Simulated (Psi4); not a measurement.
# C4H5N ((Z)-2-Butenenitrile) at TPSSh/6-31G(d) (spherical functions)

Aim: the energy change on altering one bond length of C4H5N ((Z)-2-Butenenitrile) at TPSSh/6-31G* (spherical functions), from 2 runs. 

The results are computed with Psi4 1.11.

1 further run of the same task is left out (set aside as unsound or not needed). Runs told in other sessions of the task aren't counted.

**Experimental background.**

NIST CCCBDB quotes, for the gas: dipole moment 4.08 D.

The results are compared with them further down.

### 1 The molecule

The species is C4H5N (10 atoms), meant as a singlet with charge 0. SMILES: `C/C=C\C#N`. The shape is that of a PBE0-D4/def2-TZVP optimisation.

Bond lengths: C1–C2 1.482 Å, C2–C3 1.335 Å, C3–C4 1.422 Å, C4–N5 1.153 Å, C1–H6 1.090 Å, C1–H7 1.094 Å, C1–H8 1.094 Å, C2–H9 1.087 Å, C3–H10 1.084 Å. Some angles: C1–C2–C3 125.9°, C2–C3–C4 122.8°, C3–C4–N5 179.4°, C1–C2–H9 117.0°, C3–C2–H9 117.1°, C2–C1–H6 112.1°, C2–C1–H7 110.3°, C2–C1–H8 110.3°, C2–C3–H10 121.1°, C4–C3–H10 116.1°.

### 2 A single-point energy at TPSSh/6-31G(d) (spherical functions)

Input file job.inp:

```
memory 2.2 GB

molecule molecule1 {
  0 1
  C     -0.874350    -0.903410     0.329390
  C      0.499540    -0.370780     0.490720
  C      1.000340     0.703190    -0.123930
  C      0.245920     1.488860    -1.037750
  N     -0.355550     2.133460    -1.780250
  H     -1.464900    -0.309790    -0.368830
  H     -0.841030    -1.937140    -0.028320
  H     -1.388710    -0.925420     1.295110
  H      1.158350    -0.903380     1.171210
  H      2.020400     1.024390     0.052650
  symmetry c1
  no_reorient
  no_com
}

set basis 6-31G*
set puream true
set e_convergence 1e-09
set d_convergence 1e-08
set scf_type pk
set dft_radial_points 99
set dft_spherical_points 590

energy("tpssh")
print_variables()
```

The run is started by

```
$ psi4 -n 1 job.inp job.out
```

job.out:

```text
[...]
  Running in c1 symmetry.
[...]
  Nuclear repulsion =  142.540530378907960
[...]
  Multiplicity = 1
[...]
  Nalpha       = 18
  Nbeta        = 18
[...]
    Number of basis functions: 80
[...]
   @RKS iter   1:  -209.86573335519688   -4.26875e-01   9.27772e-03 DIIS/ADIIS
[...]
   @RKS iter  12:  -210.16144162871245   -5.34328e-12   8.40703e-09 DIIS
[...]
    Orbital Energies [Eh]
    ---------------------
    Doubly Occupied:
       1A    -14.259261     2A    -10.161964     3A    -10.161189
       4A    -10.153791     5A    -10.133557     6A     -0.879916
       7A     -0.807585     8A     -0.711195     9A     -0.604622
      10A     -0.498131    11A     -0.468055    12A     -0.420398
      13A     -0.385976    14A     -0.374508    15A     -0.350606
      16A     -0.332907    17A     -0.312914    18A     -0.259292
[...]
  @RKS Final Energy:  -210.16144162871245
   => Energetics <=
    Nuclear Repulsion Energy =            142.5405303789079596
    One-Electron Energy =                -563.9396612739136572
    Two-Electron Energy =                 238.7900459617222850
    DFT Exchange-Correlation Energy =     -27.5523566954290793
    Empirical Dispersion Energy =           0.0000000000000000
    VV10 Nonlocal Energy =                  0.0000000000000000
    Total Energy =                       -210.1614416287124527
[...]
 Multipole Moments:
 ------------------------------------------------------------------------------------
     Multipole            Electronic (a.u.)      Nuclear  (a.u.)        Total (a.u.)
 ------------------------------------------------------------------------------------
 L = 1.  Multiply by 2.5417464519 to convert [e a0] to [Debye]
 Dipole X            :         -3.6961574            4.2026753            0.5065179
 Dipole Y            :        -33.9751407           32.8624129           -1.1127277
 Dipole Z            :         24.4739053          -23.4124784            1.0614269
 Magnitude           :                                                    1.6190585
[...]
```

It took 32 s on 1 thread of Intel Xeon 6975P-C (Granite Rapids), shared host; peak memory 1.2 GiB.

### 3 The distorted shape: energy and gradient at TPSSh/6-31G(d) (spherical functions)

Input file c4h5n.dat:

```
memory 2200 MB

molecule m {
  0 1
  C     -0.497134    -1.296251     0.786307
  C      0.876756    -0.763621     0.947637
  C      1.377556     0.310349     0.332987
  C      0.245920     1.488860    -1.037750
  N     -0.355550     2.133460    -1.780250
  H     -1.087684    -0.702631     0.088087
  H     -0.463814    -2.329981     0.428597
  H     -1.011494    -1.318261     1.752027
  H      1.535566    -1.296221     1.628127
  H      2.397616     0.631549     0.509567
  symmetry c1
}

set reference rks
set puream true
set e_convergence 1e-09
set d_convergence 1e-08
set scf_type pk
set dft_radial_points 99
set dft_spherical_points 590

e, wfn = gradient('tpssh/6-31G*', return_wfn=True)
oeprop(wfn, 'WIBERG_LOWDIN_INDICES', 'LOWDIN_CHARGES', 'MULLIKEN_CHARGES', title='TPSSH')
print_variables()
```

The run is started by

```
$ psi4 c4h5n.dat c4h5n.out -n 1
```

c4h5n.out (excerpt; [...] marks lines left out):

```text
[...]
  Running in c1 symmetry.
[...]
  Nuclear repulsion =  130.496292167782286
[...]
  Multiplicity = 1
[...]
  Nalpha       = 18
  Nbeta        = 18
[...]
    Number of basis functions: 80
[...]
   @RKS iter   1:  -209.70981757564658   -7.17497e-01   1.02379e-02 DIIS/ADIIS
[...]
   @RKS iter  13:  -210.05310007449245   -2.38742e-12   3.85540e-09 DIIS
[...]
  @RKS Final Energy:  -210.05310007449245
   => Energetics <=
    Nuclear Repulsion Energy =            130.4962921677822862
    One-Electron Energy =                -539.8765609071160725
    Two-Electron Energy =                 226.7074154898237452
    DFT Exchange-Correlation Energy =     -27.3802468249823718
    Empirical Dispersion Energy =           0.0000000000000000
    VV10 Nonlocal Energy =                  0.0000000000000000
    Total Energy =                       -210.0531000744924484
[...]
 Multipole Moments:
 ------------------------------------------------------------------------------------
     Multipole            Electronic (a.u.)      Nuclear  (a.u.)        Total (a.u.)
 ------------------------------------------------------------------------------------
 L = 1.  Multiply by 2.5417464519 to convert [e a0] to [Debye]
 Dipole X            :          0.8966070           -0.1426118            0.7539951
 Dipole Y            :          4.7991792           -6.2238207           -1.4246415
 Dipole Z            :         -3.3019952            4.7046619            1.4026668
 Magnitude           :                                                    2.1367232
[...]
  -Total Gradient:
     Atom            X                  Y                   Z
    ------   -----------------  -----------------  -----------------
       1        0.008216970497     0.006917763386    -0.001893022145
       2        0.013556107565    -0.021641695378     0.022176938916
       3        0.025429849992    -0.015891847163     0.022694527688
       4       -0.067642445722     0.072048890485    -0.083163769692
       5        0.021449106227    -0.022757447860     0.026302608108
       6       -0.000673978888    -0.001940707232     0.001206727150
       7        0.000290482977     0.002087089060     0.001014398292
       8        0.001462320433    -0.000083834007    -0.001818434701
       9       -0.005752104818    -0.002043219546    -0.000816872438
      10        0.003677491291    -0.016690221904     0.014298966594
[...]
  Mulliken Charges: (a.u.)
[...]
```

Run time: 36 s. Hardware: 1 thread of Intel Xeon 6975P-C (Granite Rapids), shared host; peak memory 1.6 GiB.

### 4 Results

At TPSSh/6-31G* (spherical functions):

| quantity | value |
| --- | --- |
| first shape: total energy | -210.16144 Eh |
| first shape: dipole moment | 4.12 D |
| first shape: HOMO energy | -7.06 eV |
| first shape: LUMO energy | -1.44 eV |
| first shape: HOMO–LUMO gap | 5.62 eV |
| distorted shape: total energy | -210.05310 Eh |
| distorted shape: dipole moment | 5.43 D |
| distorted shape: HOMO energy | -7.67 eV |
| distorted shape: LUMO energy | -2.55 eV |
| distorted shape: HOMO–LUMO gap | 5.11 eV |
| distorted shape: largest force on an atom | 6.642 eV/Å |
| energy change with the C3–C4 bond stretched from 1.422 to 2.133 Å | 2.948 eV |

**Reading.** With the C3–C4 bond stretched from 1.422 to 2.133 Å the energy rises by 2.95 eV (284 kJ/mol). The first shape isn't relaxed at this level, so the change isn't measured from a minimum. With no_com the log's rotational constants are taken about the origin, not the centre of mass, so they aren't the molecule's. The measured dipole moment is 4.08 D (NIST CCCBDB); the computed value is 0.04 D (0.9 %) too high. Mulliken charges (distorted shape) run from -0.53 on C1 to +0.21 on H10.
